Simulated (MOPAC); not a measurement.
A run for MOPAC: PM3 on Li2, a point of a bond scan (R = 2.722 Å).

```
PM3 1SCF PRECISE CHARGE=0 THREADS=1
Li2

Li    -0.00000000 1    -0.00000000 1    -1.36104515 1
Li     0.00000000 1     0.00000000 1     1.36104515 1
```

It printed:

```
*******************************************************************************
 **                                                                           **
 **                              MOPAC v23.2.5                                **
 **                                                                           **
 *******************************************************************************
 ** MOPAC's Digital Object Identifier: https://doi.org/10.5281/zenodo.6511958 **
 **                                                                           **
 ** Please cite the open-source release paper for use of this MOPAC version:  **
 ** J. E. Moussa and J. J. P. Stewart (2026)                                  **
 ** MOPAC: An open-source semiempirical molecular orbital program             **
 ** J. Open Source Softw., 11(119), 8025, https://doi.org/10.21105/joss.08025 **
 *******************************************************************************

                              PM3 CALCULATION RESULTS

 *******************************************************************************
 *  PM3        - The PM3 Hamiltonian to be used
 *
 *
 *
 *                 CHARGE ON SYSTEM = 0
 *
 *
 *
 *  PRECISE    - TIGHTER CRITERIA TO BE USED
 *  1SCF       - DO 1 SCF AND THEN STOP
 *  THREADS=1  - MULTI-THREADING NOT USED
 *  T=         - A TIME OF 172800.0 SECONDS REQUESTED
 *  DUMP=N     - RESTART FILE WRITTEN EVERY 7200.0 SECONDS REQUESTED
 *******************************************************************************
PM3 1SCF PRECISE CHARGE=0 THREADS=1
 Li2

   ATOM   CHEMICAL          X               Y               Z
  NUMBER   SYMBOL      (ANGSTROMS)     (ANGSTROMS)     (ANGSTROMS)

     1      Li         -0.00000000  *  -0.00000000  *  -1.36104515  *
     2      Li          0.00000000  *   0.00000000  *   1.36104515  *



          CARTESIAN COORDINATES

    NO.       ATOM           X           Y           Z

     1        Li         -0.0000     -0.0000     -1.3610
     2        Li          0.0000      0.0000      1.3610

 Li: (PM3): E. ANDERS, R. KOCH, P. FREUNSCHT, J. COMP. CHEM 14 1301-1312  1993

           Empirical Formula: Li2  =     2 atoms



      MOLECULAR POINT GROUP   :   D*h


      RHF CALCULATION, NO. OF DOUBLY OCCUPIED LEVELS = 1


 -------------------------------------------------------------------------------
 PM3 1SCF PRECISE CHARGE=0 THREADS=1
 Li2



     1SCF WAS SPECIFIED, SO BFGS WAS NOT USED
     SCF FIELD WAS ACHIEVED


                              PM3 CALCULATION
                                                       MOPAC v23.2.5 Linux




          FINAL HEAT OF FORMATION =         66.92851 KCAL/MOL =     280.02888 KJ/MOL


          COSMO AREA              =         92.09 SQUARE ANGSTROMS
          COSMO VOLUME            =         75.28 CUBIC ANGSTROMS

          IONIZATION POTENTIAL    =          5.297383 EV
          HOMO LUMO ENERGIES (EV) =         -5.297 -1.119
          NO. OF FILLED LEVELS    =          1
          MOLECULAR WEIGHT        =         13.8800         POINT GROUP:  D*h

          MOLECULAR DIMENSIONS (Angstroms)

            Atom       Atom       Distance
           Li     2   Li     1     2.72209
           Li     2   Li     1     0.00000
           Li     1   Li     2     0.00000


          SCF CALCULATIONS        =          1





   ATOM   CHEMICAL          X               Y               Z
  NUMBER   SYMBOL      (ANGSTROMS)     (ANGSTROMS)     (ANGSTROMS)

     1      Li         -0.00000000  *  -0.00000000  *  -1.36104515  *
     2      Li          0.00000000  *   0.00000000  *   1.36104515  *

                             CARTESIAN COORDINATES

   1   Li       -0.000000000    -0.000000000    -1.361045150
   2   Li        0.000000000     0.000000000     1.361045150


           Empirical Formula: Li2  =     2 atoms



      MOLECULAR POINT GROUP   :   D*h


                  EIGENVALUES
  -5.29738  -1.11861  -0.57926  -0.57926  -0.41013   0.49253   0.49253   0.83296


              NET ATOMIC CHARGES AND DIPOLE CONTRIBUTIONS

  ATOM NO.   TYPE          CHARGE      No. of ELECS.   s-Pop       p-Pop
    1         Li          -0.000000        1.0000     0.85099     0.14901
    2         Li           0.000000        1.0000     0.85099     0.14901
 DIPOLE           X         Y         Z       TOTAL
 POINT-CHG.     0.000     0.000     0.000     0.000
 HYBRID         0.000     0.000    -0.000     0.000
 SUM            0.000     0.000     0.000     0.000


          ATOMIC ORBITAL ELECTRON POPULATIONS

     Atom    s        px        py        pz
    1 Li   0.85099   0.00000   0.00000   0.14901
    2 Li   0.85099   0.00000   0.00000   0.14901

 **********************
 *                    *
 * JOB ENDED NORMALLY *
 *                    *
 **********************




 == MOPAC DONE ==
```

The run finished.

Cost: very roughly 0.03 core-seconds.
